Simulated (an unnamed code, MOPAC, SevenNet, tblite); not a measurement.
Zinc-blende GaAs: properties by level of theory

Reference values: lattice constant a 5.64 Å (measured, static lattice: zero-point anharmonic expansion removed; as tabulated in Mejia-Rodriguez and Trickey (2018), arXiv:1807.09216); zone-centre TO phonon frequency 271 cm⁻¹ (measured, temperature not stated, not corrected to a static lattice, our sources range from 268 to 271; as tabulated in Han and Bester (2011), arXiv:1107.0196); elastic constant C11 119 GPa (measured, temperature not stated, not corrected to a static lattice; as tabulated in Bastos et al. (2018), arXiv:1801.07526); elastic constant C44 60 GPa (measured, temperature not stated, no zero-point or thermal correction; as tabulated in Råsander and Moram (2015), arXiv:1505.02379).

```json
[
 {"level (code)": "GFN2-xTB (tblite)", "lattice constant a (Å)": "6.046", "TO(Γ) frequency (cm⁻¹)": "166", "elastic constant C11 (GPa)": "51.5", "elastic constant C44 (GPa)": "19.6"},
 {"level (code)": "PM7 semi-empirical Hartree-Fock (MOPAC)", "lattice constant a (Å)": "5.640", "TO(Γ) frequency (cm⁻¹)": "299", "elastic constant C11 (GPa)": "156", "elastic constant C44 (GPa)": "62.4"},
 {"level (code)": "SevenNet-0", "lattice constant a (Å)": "5.751", "TO(Γ) frequency (cm⁻¹)": "217", "elastic constant C11 (GPa)": "85.4", "elastic constant C44 (GPa)": "___"},
 {"level (code)": "PBE (unnamed code)", "lattice constant a (Å)": "___", "TO(Γ) frequency (cm⁻¹)": "252", "elastic constant C11 (GPa)": "___", "elastic constant C44 (GPa)": "51.3"},
 {"level (code)": "HSE06 (unnamed code)", "lattice constant a (Å)": "5.683", "TO(Γ) frequency (cm⁻¹)": "268", "elastic constant C11 (GPa)": "117", "elastic constant C44 (GPa)": "___"}
]
```

Problem. Fill in the missing entries.

Solution. 
- SevenNet-0, elastic constant C44 (GPa): 31.6
- PBE (unnamed code), lattice constant a (Å): 5.745
- PBE (unnamed code), elastic constant C11 (GPa): 99.4
- HSE06 (unnamed code), elastic constant C44 (GPa): 59.6

Differences from the reference values (errors of the level alone only where the reference is corrected to a static lattice):

| level | lattice constant a (%) | zone-centre TO phonon frequency (%) | elastic constant C11 (%) | elastic constant C44 (%) |
|---|---|---|---|---|
| GFN2-xTB | +7.20 | -39 | -57 | -67 |
| PM7 semi-empirical Hartree-Fock (MOPAC) | 0.00 | +10.3 | +31 | +4.0 |
| SevenNet-0 | +1.97 | -19.9 | -28 | -47 |
| PBE | +1.86 | -7.0 | -16.5 | -14.5 |
| HSE06 | +0.76 | -1.1 | -1.7 | -0.7 |

Nearest: lattice constant a, PM7 semi-empirical Hartree-Fock (MOPAC); zone-centre TO phonon frequency, HSE06; elastic constant C11, not ranked (reference at room or unstated temperature); elastic constant C44, not ranked (reference at room or unstated temperature). Values with a doubt, or to which a potential was fitted, aren't ranked.

Machine-learned potentials (SevenNet-0) are trained on DFT data: a solid inside that data is no test of them.

Caveats: the method was fitted mainly to molecules (GFN2-xTB, PM7 semi-empirical Hartree-Fock (MOPAC)); the run uses a supercell at the zone centre in place of a k mesh (GFN2-xTB, PM7 semi-empirical Hartree-Fock (MOPAC)). The unnamed code's density-functional and Hartree–Fock values are scalar-relativistic unless marked +SOC, with PAW data made under PBE.

Differences are worked out from the printed values.
